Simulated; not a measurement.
# C4H11N: single points with varied inputs

How do the results and run time of C4H11N respond when the settings are drawn wide?

Program: an electronic-structure code, Gaussian basis. Level of theory: the settings change from run to run. These are calculated values, not measurements.

### 1 The molecule

The structure was relaxed beforehand with PBE0-D4 in a triple-zeta def2 set.

SMILES `CCCNC`, 16 atoms, charge 0, spin multiplicity 1.

Atoms are counted from 1 here; the program's logs count them from 0.

Bond lengths: C1–C2 1.518 Å, C1–H6 1.091 Å, C1–H7 1.092 Å, C1–H8 1.094 Å, C2–C3 1.522 Å, C2–H9 1.095 Å, C2–H10 1.095 Å, C3–N4 1.451 Å, C3–H11 1.105 Å, C3–H12 1.095 Å, N4–C5 1.446 Å, N4–H13 1.010 Å, C5–H14 1.104 Å, C5–H15 1.093 Å, C5–H16 1.092 Å. Angles: C2–C1–H6 110.7°, C2–C1–H7 111.4°, C2–C1–H8 110.9°, H6–C1–H7 108.5°, H6–C1–H8 107.4°, H7–C1–H8 107.8°, C1–C2–C3 113.2°, C1–C2–H9 110.3°, C1–C2–H10 109.9°, C3–C2–H9 107.9°, C3–C2–H10 109.6°, H9–C2–H10 105.7°, C2–C3–N4 112.7°, C2–C3–H11 108.8°, C2–C3–H12 108.7°, N4–C3–H11 111.9°, N4–C3–H12 107.6°, H11–C3–H12 106.9° and more.

### 2 B97/cc-pVTZ

This run has multiplicity 3, density fitting with cc-pVTZ-jkfit.

File in.yaml:

```yaml
crystal:
  periodic: [false, false, false]
  atoms:
    - {symbol: C, position_ang: [-1.086151, 0.747773, 1.486074]}
    - {symbol: C, position_ang: [0.330646, 0.713738, 0.941831]}
    - {symbol: C, position_ang: [0.708299, -0.632220, 0.339624]}
    - {symbol: N, position_ang: [-0.143974, -1.007771, -0.772598]}
    - {symbol: C, position_ang: [0.129770, -0.284264, -1.993695]}
    - {symbol: H, position_ang: [-1.806284, 0.503847, 0.703270]}
    - {symbol: H, position_ang: [-1.334232, 1.731848, 1.890274]}
    - {symbol: H, position_ang: [-1.213968, 0.015233, 2.288641]}
    - {symbol: H, position_ang: [1.047988, 0.940517, 1.737538]}
    - {symbol: H, position_ang: [0.461108, 1.501044, 0.191531]}
    - {symbol: H, position_ang: [1.775023, -0.606377, 0.050867]}
    - {symbol: H, position_ang: [0.605084, -1.402558, 1.111244]}
    - {symbol: H, position_ang: [-0.063118, -2.000605, -0.940311]}
    - {symbol: H, position_ang: [1.193121, -0.299133, -2.289582]}
    - {symbol: H, position_ang: [-0.166903, 0.762356, -1.890264]}
    - {symbol: H, position_ang: [-0.459310, -0.706228, -2.810142]}
basis:
  gaussian: {orbitals: cc-pVTZ, fitting: {mean_field: cc-pVTZ-jkfit}}
magnetization: {spin_polarized: true, initial_magnetization: 2}
hamiltonian: {xc: {name: B97}}
output: {forces: true}
```

Command:

```
dft run in.yaml --threads 4 --pin off --events-out ev --progress --plain --max-ram 10444MiB
```

Output, cut to the lines that bear on the results:

```text
Functional definition: B97
  name "B97"
  cite "Becke, J. Chem. Phys. 107, 8554 (1997) doi:10.1063/1.475007"
[...]
      + integral(e_c_pw_opposite_spin*poly(b97_u_opposite, cos0, cos1, cos2))
725 factors; integrals over basis functions are off by at most 7.0e-1 eV
[...]
mean field -5811.54342522 eV, -213.5702816710 hartree, gradient 8.8e-5 eV, S^2 2.004354; 3 other end points of the search recorded, 0 dependent functions left out
[...]
reference -5811.54347439 eV, -213.5702834784 hartree; 22, 20 occupied and 282, 284 virtual orbitals, 725 factors
Total energy: -5811.54347439 eV, -213.5702834784 hartree
Atom 0 at    -1.086151     0.747773     1.486074 Å, force    -0.205979    -0.070208     0.280855 eV/Å
Atom 1 at     0.330646     0.713738     0.941831 Å, force     0.263434     0.603529    -0.161522 eV/Å
Atom 2 at     0.708299    -0.632220     0.339624 Å, force    -1.174258     0.566634     1.372356 eV/Å
Atom 3 at    -0.143974    -1.007771    -0.772598 Å, force     3.792671     2.829026    -0.438863 eV/Å
Atom 4 at     0.129770    -0.284264    -1.993695 Å, force    -1.596941     1.057203    -0.622394 eV/Å
Atom 5 at    -1.806284     0.503847     0.703270 Å, force    -0.133103     0.005291    -0.083145 eV/Å
Atom 6 at    -1.334232     1.731848     1.890274 Å, force     0.014939     0.067002     0.009705 eV/Å
Atom 7 at    -1.213968     0.015233     2.288641 Å, force    -0.035058    -0.013615    -0.015720 eV/Å
Atom 8 at     1.047988     0.940517     1.737538 Å, force     0.084086    -0.026117     0.161824 eV/Å
Atom 9 at     0.461108     1.501044     0.191531 Å, force     0.030590    -0.014122     0.089027 eV/Å
Atom 10 at     1.775023    -0.606377     0.050867 Å, force    -0.243214    -0.265681    -0.603082 eV/Å
Atom 11 at     0.605084    -1.402558     1.111244 Å, force    -0.039264    -0.390910    -0.052515 eV/Å
Atom 12 at    -0.063118    -2.000605    -0.940311 Å, force    -0.814770    -3.510919    -0.454934 eV/Å
Atom 13 at     1.193121    -0.299133    -2.289582 Å, force     0.016580    -0.432382     0.486914 eV/Å
Atom 14 at    -0.166903     0.762356    -1.890264 Å, force     0.141449     0.082590     0.124306 eV/Å
Atom 15 at    -0.459310    -0.706228    -2.810142 Å, force    -0.101162    -0.487320    -0.092815 eV/Å
Dipole moment:     0.101484     0.724776     0.082816 e Å
```

Run time: 10 s. Hardware: 4 threads of INTEL XEON PLATINUM 8581C at 2.30GHz, shared host; peak memory 0.85 GiB.

Largest force 4.752 eV/Å, dipole 3.54 D, ⟨S²⟩ 2.004.

### 3 SVWN5/6-31G*

This run has relativity set to none.

in.yaml: that of step 2 with these lines changed.

```diff
@@ -20,5 +20,4 @@
 basis:
-  gaussian: {orbitals: cc-pVTZ, fitting: {mean_field: cc-pVTZ-jkfit}}
-magnetization: {spin_polarized: true, initial_magnetization: 2}
-hamiltonian: {xc: {name: B97}}
+  gaussian: {orbitals: "6-31G*"}
+hamiltonian: {xc: {name: SVWN5}, pseudopotentials: {relativity: none}}
 output: {forces: true}
```

The command is unchanged.

Output, cut to the lines that bear on the results:

```text
Functional definition: SVWN5
  name "SVWN5"
  cite "Dirac, Proc. Camb. Phil. Soc. 26, 376 (1930) doi:10.1017/S0305004100016108"
  cite "Slater, Phys. Rev. 81, 385 (1951) doi:10.1103/PhysRev.81.385"
  cite "Vosko, Wilk & Nusair, Can. J. Phys. 58, 1200 (1980) doi:10.1139/p80-159"
[...]
1340 factors; their error is unknown
[...]
mean field -5763.76480398 eV, -211.8144497261 hartree, gradient 1.0e-5 eV, S^2 0.000000; 0 other end points of the search recorded, 0 dependent functions left out
[...]
reference -5763.76482707 eV, -211.8144505748 hartree; 21, 21 occupied and 76, 76 virtual orbitals, 1340 factors
Total energy: -5763.76482707 eV, -211.8144505748 hartree
Atom 0 at    -1.086151     0.747773     1.486074 Å, force     0.520543     0.015665    -0.194808 eV/Å
Atom 1 at     0.330646     0.713738     0.941831 Å, force    -0.412199    -0.474077     0.009424 eV/Å
[...]
Atom 6 at    -1.334232     1.731848     1.890274 Å, force    -0.101557     0.370301     0.160484 eV/Å
Atom 7 at    -1.213968     0.015233     2.288641 Å, force    -0.044449    -0.291536     0.300026 eV/Å
Atom 8 at     1.047988     0.940517     1.737538 Å, force     0.290632     0.090294     0.294502 eV/Å
Atom 9 at     0.461108     1.501044     0.191531 Å, force     0.056013     0.311704    -0.337231 eV/Å
Atom 10 at     1.775023    -0.606377     0.050867 Å, force     0.486540     0.029164    -0.118791 eV/Å
Atom 11 at     0.605084    -1.402558     1.111244 Å, force    -0.059297    -0.300853     0.318872 eV/Å
Atom 12 at    -0.063118    -2.000605    -0.940311 Å, force     0.041002    -0.631150    -0.102424 eV/Å
Atom 13 at     1.193121    -0.299133    -2.289582 Å, force     0.469054     0.029484    -0.143696 eV/Å
Atom 14 at    -0.166903     0.762356    -1.890264 Å, force    -0.117437     0.449703     0.066248 eV/Å
Atom 15 at    -0.459310    -0.706228    -2.810142 Å, force    -0.239140    -0.153155    -0.321086 eV/Å
Dipole moment:     0.151173    -0.115593    -0.084847 e Å
```

Run time: 0.45 s. Hardware: 4 threads of INTEL XEON PLATINUM 8581C at 2.30GHz, shared host.

Largest force 0.767 eV/Å, dipole 1.00 D.

### 4 B3LYP5/6-31++G**

Options: atoms shaken by 0.15 Å.

File in.yaml:

```yaml
crystal:
  periodic: [false, false, false]
  atoms:
    - {symbol: C, position_ang: [-1.249726, 0.781035, 1.342995]}
    - {symbol: C, position_ang: [0.334202, 0.888712, 1.195936]}
    - {symbol: C, position_ang: [0.423856, -0.660237, 0.516869]}
    - {symbol: N, position_ang: [0.140678, -0.861727, -0.384128]}
    - {symbol: C, position_ang: [-0.036094, -0.265533, -1.897138]}
    - {symbol: H, position_ang: [-1.687327, 0.461544, 0.647533]}
    - {symbol: H, position_ang: [-1.092149, 1.603418, 2.030948]}
    - {symbol: H, position_ang: [-1.442487, -0.013072, 2.260431]}
    - {symbol: H, position_ang: [0.998948, 0.646659, 1.653061]}
    - {symbol: H, position_ang: [0.403596, 1.505021, 0.483633]}
    - {symbol: H, position_ang: [1.700952, -0.354083, -0.086454]}
    - {symbol: H, position_ang: [0.772977, -1.660850, 1.196095]}
    - {symbol: H, position_ang: [-0.111430, -1.665937, -1.108769]}
    - {symbol: H, position_ang: [1.283123, -0.343035, -2.441728]}
    - {symbol: H, position_ang: [-0.319391, 0.798561, -1.680768]}
    - {symbol: H, position_ang: [-0.192441, -0.861255, -2.638870]}
basis:
  gaussian: {orbitals: "6-31++G**"}
hamiltonian: {xc: {name: B3LYP5}}
output: {forces: true}
```

The command is unchanged.

Output, cut to the lines that bear on the results:

```text
Functional definition: B3LYP5
  name "B3LYP5"
  cite "Stephens, Devlin, Chabalowski & Frisch, J. Phys. Chem. 98, 11623 (1994) doi:10.1021/j100096a001"
  cite "Becke, Phys. Rev. A 38, 3098 (1988) doi:10.1103/PhysRevA.38.3098"
  cite "Lee, Yang & Parr, Phys. Rev. B 37, 785 (1988) doi:10.1103/PhysRevB.37.785"
  cite "Vosko, Wilk & Nusair, Can. J. Phys. 58, 1200 (1980) doi:10.1139/p80-159"
[...]
1474 factors; integrals over basis functions are off by at most 1.1e-3 eV
[...]
mean field -5791.23626855 eV, -212.8240074282 hartree, gradient 7.9e-5 eV, S^2 0.000000; 0 other end points of the search recorded, 0 dependent functions left out
[...]
reference -5791.23661282 eV, -212.8240200799 hartree; 21, 21 occupied and 140, 140 virtual orbitals, 1474 factors
Total energy: -5791.23661282 eV, -212.8240200799 hartree
[...]
Atom 6 at    -1.092149     1.603418     2.030948 Å, force    -2.983129     1.616697    -0.730496 eV/Å
Atom 7 at    -1.442487    -0.013072     2.260431 Å, force     0.269353     1.231523    -2.233812 eV/Å
Atom 8 at     0.998948     0.646659     1.653061 Å, force    13.613083    -3.421394    11.739205 eV/Å
Atom 9 at     0.403596     1.505021     0.483633 Å, force     1.718950     4.869107    -5.615555 eV/Å
Atom 10 at     1.700952    -0.354083    -0.086454 Å, force     3.236181     0.523523     1.580597 eV/Å
Atom 11 at     0.772977    -1.660850     1.196095 Å, force    -1.035125     2.924121    -0.385709 eV/Å
Atom 12 at    -0.111430    -1.665937    -1.108769 Å, force     0.443503    -0.586041     4.474605 eV/Å
Atom 13 at     1.283123    -0.343035    -2.441728 Å, force    -2.057594     1.128809     2.136395 eV/Å
Atom 14 at    -0.319391     0.798561    -1.680768 Å, force    -0.037190    -1.036242    -1.480598 eV/Å
Atom 15 at    -0.192441    -0.861255    -2.638870 Å, force    -3.202258    -4.296378    -3.870261 eV/Å
Dipole moment:    -0.643610    -0.260642    -0.300596 e Å
```

Run time: 2.3 s. Hardware: 4 threads of INTEL XEON PLATINUM 8581C at 2.30GHz, shared host; peak memory 0.41 GiB.

Largest force 72.060 eV/Å, dipole 3.63 D.

### 5 PBE-QIDH/cc-pVTZ

File in.yaml:

```yaml
crystal:
  periodic: [false, false, false]
  atoms:
    - {symbol: C, position_ang: [-1.086151, 0.747773, 1.486074]}
    - {symbol: C, position_ang: [0.330646, 0.713738, 0.941831]}
    - {symbol: C, position_ang: [0.708299, -0.632220, 0.339624]}
    - {symbol: N, position_ang: [-0.143974, -1.007771, -0.772598]}
    - {symbol: C, position_ang: [0.129770, -0.284264, -1.993695]}
    - {symbol: H, position_ang: [-1.806284, 0.503847, 0.703270]}
    - {symbol: H, position_ang: [-1.334232, 1.731848, 1.890274]}
    - {symbol: H, position_ang: [-1.213968, 0.015233, 2.288641]}
    - {symbol: H, position_ang: [1.047988, 0.940517, 1.737538]}
    - {symbol: H, position_ang: [0.461108, 1.501044, 0.191531]}
    - {symbol: H, position_ang: [1.775023, -0.606377, 0.050867]}
    - {symbol: H, position_ang: [0.605084, -1.402558, 1.111244]}
    - {symbol: H, position_ang: [-0.063118, -2.000605, -0.940311]}
    - {symbol: H, position_ang: [1.193121, -0.299133, -2.289582]}
    - {symbol: H, position_ang: [-0.166903, 0.762356, -1.890264]}
    - {symbol: H, position_ang: [-0.459310, -0.706228, -2.810142]}
basis:
  gaussian: {orbitals: cc-pVTZ}
hamiltonian: {xc: {name: PBE-QIDH}}
output: {forces: true}
```

Same command.

Output, cut to the lines that bear on the results:

```text
Functional definition: PBE-QIDH
  name "PBE-QIDH"
  cite "Brémond, Sancho-García, Pérez-Jiménez & Adamo, J. Chem. Phys. 141, 031101 (2014) doi:10.1063/1.4890314"
  cite "Perdew, Burke & Ernzerhof, Phys. Rev. Lett. 77, 3865 (1996) doi:10.1103/PhysRevLett.77.3865"
[...]
1703 factors; integrals over basis functions are off by at most 1.1e-3 eV
[...]
mean field -5802.28238468 eV, -213.2299447088 hartree, gradient 2.0e-6 eV, S^2 0.000000; 0 other end points of the search recorded, 0 dependent functions left out
5 core orbitals not correlated: weight in the atoms' cores, before any rotation towards them, 1.000 or more for the frozen orbitals, at most 0.000 for the correlated occupied ones
reference -5802.28239775 eV, -213.2299451890 hartree; 16, 16 occupied and 283, 283 virtual orbitals, 1703 factors
second order -28.28859759 eV of doubles, -0.00000000 eV of singles
[...]
Atom 6 at    -1.334232     1.731848     1.890274 Å, force     0.048839    -0.164603    -0.068176 eV/Å
Atom 7 at    -1.213968     0.015233     2.288641 Å, force     0.035321     0.121289    -0.136423 eV/Å
Atom 8 at     1.047988     0.940517     1.737538 Å, force    -0.126432    -0.046242    -0.126371 eV/Å
Atom 9 at     0.461108     1.501044     0.191531 Å, force    -0.030853    -0.142522     0.118888 eV/Å
Atom 10 at     1.775023    -0.606377     0.050867 Å, force    -0.198798    -0.000530     0.045181 eV/Å
Atom 11 at     0.605084    -1.402558     1.111244 Å, force     0.009875     0.137326    -0.128700 eV/Å
Atom 12 at    -0.063118    -2.000605    -0.940311 Å, force     0.013280     0.228209     0.028432 eV/Å
Atom 13 at     1.193121    -0.299133    -2.289582 Å, force    -0.201613    -0.004921     0.063812 eV/Å
Atom 14 at    -0.166903     0.762356    -1.890264 Å, force     0.048766    -0.190169    -0.002758 eV/Å
Atom 15 at    -0.459310    -0.706228    -2.810142 Å, force     0.103762     0.068346     0.146244 eV/Å
Dipole moment:     0.163692    -0.095645    -0.074359 e Å
```

Wall time 12 s (4 threads of INTEL XEON PLATINUM 8581C at 2.30GHz, shared host); peak memory 1.1 GiB.

Largest force 0.230 eV/Å, dipole 0.98 D.

### 6 RPBE/STO-3G

Options: charge -1, multiplicity 2, atoms shaken by 0.08 Å, D4 dispersion, relativity set to scalar, high accuracy, the search for lower states set to full.

File in.yaml:

```yaml
crystal:
  periodic: [false, false, false]
  atoms:
    - {symbol: C, position_ang: [-1.158815, 0.901601, 1.644784]}
    - {symbol: C, position_ang: [0.281900, 0.625130, 0.962181]}
    - {symbol: C, position_ang: [0.672438, -0.633841, 0.297495]}
    - {symbol: N, position_ang: [-0.146008, -1.058563, -0.778267]}
    - {symbol: C, position_ang: [0.153174, -0.210015, -2.006258]}
    - {symbol: H, position_ang: [-1.858000, 0.515263, 0.692978]}
    - {symbol: H, position_ang: [-1.405777, 1.822240, 2.014430]}
    - {symbol: H, position_ang: [-1.232918, -0.019336, 2.354829]}
    - {symbol: H, position_ang: [1.032705, 0.956245, 1.652371]}
    - {symbol: H, position_ang: [0.504788, 1.410875, 0.232853]}
    - {symbol: H, position_ang: [1.691842, -0.670545, 0.042780]}
    - {symbol: H, position_ang: [0.664326, -1.454515, 1.004155]}
    - {symbol: H, position_ang: [-0.037857, -1.978526, -0.691913]}
    - {symbol: H, position_ang: [1.156004, -0.291498, -2.198325]}
    - {symbol: H, position_ang: [-0.098086, 0.859804, -2.020479]}
    - {symbol: H, position_ang: [-0.420245, -0.671255, -2.712123]}
basis:
  gaussian: {orbitals: STO-3G}
total_charge: -1
magnetization: {spin_polarized: true, initial_magnetization: 1}
hamiltonian: {xc: {name: RPBE}, dispersion: d4, pseudopotentials: {relativity: scalar}}
accuracy: high
scf: {lower_state_search: full}
output: {forces: true}
```

The command is unchanged.

Output, cut to the lines that bear on the results:

```text
Functional definition: RPBE
  name "RPBE"
  cite "Hammer, Hansen & Nørskov, Phys. Rev. B 59, 7413 (1999) doi:10.1103/PhysRevB.59.7413"
  cite "Perdew, Burke & Ernzerhof, Phys. Rev. Lett. 77, 3865 (1996) doi:10.1103/PhysRevLett.77.3865"
[...]
802 factors; integrals over basis functions are off by at most 2.9e-9 eV
[...]
mean field -5735.36916198 eV, -210.7709291299 hartree, gradient 3.7e-8 eV, S^2 0.751138; 4 other end points of the search recorded, 0 dependent functions left out
[...]
reference -5735.36916465 eV, -210.7709292282 hartree; 22, 21 occupied and 14, 15 virtual orbitals, 802 factors
Total energy: -5736.68416565 eV, -210.8192546235 hartree
Relativity: scalar
Atom 0 at    -1.158815     0.901601     1.644784 Å, force    -1.441811    -6.775257    -1.326224 eV/Å
Atom 1 at     0.281900     0.625130     0.962181 Å, force     1.025916     2.356167    -1.573650 eV/Å
[...]
Atom 6 at    -1.405777     1.822240     2.014430 Å, force    -1.549375     3.354072     1.563858 eV/Å
Atom 7 at    -1.232918    -0.019336     2.354829 Å, force    -0.139276     2.144471    -0.106858 eV/Å
Atom 8 at     1.032705     0.956245     1.652371 Å, force     1.373729    -0.414580     2.333876 eV/Å
Atom 9 at     0.504788     1.410875     0.232853 Å, force    -0.847842     0.653528    -1.141483 eV/Å
Atom 10 at     1.691842    -0.670545     0.042780 Å, force     4.796427     0.238505    -1.898136 eV/Å
Atom 11 at     0.664326    -1.454515     1.004155 Å, force    -0.239714    -0.805746     1.931628 eV/Å
Atom 12 at    -0.037857    -1.978526    -0.691913 Å, force     0.865787    -9.818367    -0.609347 eV/Å
Atom 13 at     1.156004    -0.291498    -2.198325 Å, force     4.396513    -0.238268    -0.809412 eV/Å
Atom 14 at    -0.098086     0.859804    -2.020479 Å, force    -0.164253     0.936374    -0.318279 eV/Å
Atom 15 at    -0.420245    -0.671255    -2.712123 Å, force    -2.501976    -1.900838    -3.319742 eV/Å
Dipole moment:     0.290447    -0.126578    -0.026648 e Å
```

Wall time 3.2 s (4 threads of INTEL XEON PLATINUM 8581C at 2.30GHz, shared host).

Largest force 9.875 eV/Å, ⟨S²⟩ 0.751.

### 7 B2PLYP/STO-3G

File in.yaml:

```yaml
crystal:
  periodic: [false, false, false]
  atoms:
    - {symbol: C, position_ang: [-1.086151, 0.747773, 1.486074]}
    - {symbol: C, position_ang: [0.330646, 0.713738, 0.941831]}
    - {symbol: C, position_ang: [0.708299, -0.632220, 0.339624]}
    - {symbol: N, position_ang: [-0.143974, -1.007771, -0.772598]}
    - {symbol: C, position_ang: [0.129770, -0.284264, -1.993695]}
    - {symbol: H, position_ang: [-1.806284, 0.503847, 0.703270]}
    - {symbol: H, position_ang: [-1.334232, 1.731848, 1.890274]}
    - {symbol: H, position_ang: [-1.213968, 0.015233, 2.288641]}
    - {symbol: H, position_ang: [1.047988, 0.940517, 1.737538]}
    - {symbol: H, position_ang: [0.461108, 1.501044, 0.191531]}
    - {symbol: H, position_ang: [1.775023, -0.606377, 0.050867]}
    - {symbol: H, position_ang: [0.605084, -1.402558, 1.111244]}
    - {symbol: H, position_ang: [-0.063118, -2.000605, -0.940311]}
    - {symbol: H, position_ang: [1.193121, -0.299133, -2.289582]}
    - {symbol: H, position_ang: [-0.166903, 0.762356, -1.890264]}
    - {symbol: H, position_ang: [-0.459310, -0.706228, -2.810142]}
basis:
  gaussian: {orbitals: STO-3G}
hamiltonian: {xc: {name: B2PLYP}}
output: {forces: true}
```

The command is unchanged.

Output:

```text
Functional definition: B2PLYP
  name "B2PLYP"
  cite "Grimme, J. Chem. Phys. 124, 034108 (2006) doi:10.1063/1.2148954"
  cite "Becke, Phys. Rev. A 38, 3098 (1988) doi:10.1103/PhysRevA.38.3098"
  cite "Lee, Yang & Parr, Phys. Rev. B 37, 785 (1988) doi:10.1103/PhysRevB.37.785"
  parameter a = 0.53
  parameter c = 0.27
  exchange = (1 - a)*b88_x + a*exact_x
  correlation = (1 - c)*lyp_c + c*(mp2_os + mp2_ss)
513 factors; integrals over basis functions are off by at most 3.3e-5 eV
mean field evaluation 1: about -5732.5815 eV, gradient 1.4e1 eV
mean field evaluation 2: about -5732.7044 eV, gradient 1.4e1 eV
mean field evaluation 4: about -5733.3644 eV, gradient 8.6e-1 eV
mean field evaluation 8: about -5733.3668 eV, gradient 3.0e-3 eV
mean field -5733.36677464 eV, -210.6973427524 hartree, gradient 2.7e-6 eV, S^2 0.000000; 0 other end points of the search recorded, 0 dependent functions left out
5 core orbitals not correlated: weight in the atoms' cores, before any rotation towards them, 1.000 or more for the frozen orbitals, at most 0.000 for the correlated occupied ones
reference -5733.36690958 eV, -210.6973477115 hartree; 16, 16 occupied and 15, 15 virtual orbitals, 513 factors
second order -8.50354255 eV of doubles, -0.00000000 eV of singles
the calculation of the forces begins
mean field evaluation 16: about -5733.3668 eV, gradient 2.7e-6 eV
Total energy: -5735.66286607 eV, -210.7817225563 hartree
Atom 0 at    -1.086151     0.747773     1.486074 Å, force    -0.888859    -0.075420     0.446726 eV/Å
Atom 1 at     0.330646     0.713738     0.941831 Å, force     0.689096     1.098110     0.097140 eV/Å
Atom 2 at     0.708299    -0.632220     0.339624 Å, force     1.231983    -0.591880     0.622443 eV/Å
Atom 3 at    -0.143974    -1.007771    -0.772598 Å, force    -2.133039     0.516117     0.573677 eV/Å
Atom 4 at     0.129770    -0.284264    -1.993695 Å, force     0.472618     0.667320    -1.264846 eV/Å
Atom 5 at    -1.806284     0.503847     0.703270 Å, force    -0.183149    -0.062859    -0.290709 eV/Å
Atom 6 at    -1.334232     1.731848     1.890274 Å, force    -0.037945     0.305294     0.084958 eV/Å
Atom 7 at    -1.213968     0.015233     2.288641 Å, force     0.006930    -0.170375     0.190830 eV/Å
Atom 8 at     1.047988     0.940517     1.737538 Å, force     0.167927     0.047003     0.314901 eV/Å
Atom 9 at     0.461108     1.501044     0.191531 Å, force    -0.036026     0.192136    -0.234532 eV/Å
Atom 10 at     1.775023    -0.606377     0.050867 Å, force     0.393877     0.045301    -0.003050 eV/Å
Atom 11 at     0.605084    -1.402558     1.111244 Å, force    -0.033717    -0.318910     0.290627 eV/Å
Atom 12 at    -0.063118    -2.000605    -0.940311 Å, force     0.332548    -1.879384    -0.376065 eV/Å
Atom 13 at     1.193121    -0.299133    -2.289582 Å, force     0.311102     0.021502    -0.183681 eV/Å
Atom 14 at    -0.166903     0.762356    -1.890264 Å, force    -0.076760     0.437605     0.076762 eV/Å
Atom 15 at    -0.459310    -0.706228    -2.810142 Å, force    -0.216587    -0.231560    -0.345182 eV/Å
Dipole moment:     0.200901    -0.084792    -0.064389 e Å
```

Wall time 1 s (4 threads of INTEL XEON PLATINUM 8581C at 2.30GHz, shared host).

Largest force 2.268 eV/Å, dipole 1.09 D.

(Part 1 of 2 ends here.)

Hardware for the timed runs behind this: 4 threads of Intel Xeon Platinum 8581C. The machines were shared with other jobs. The program was a development build.
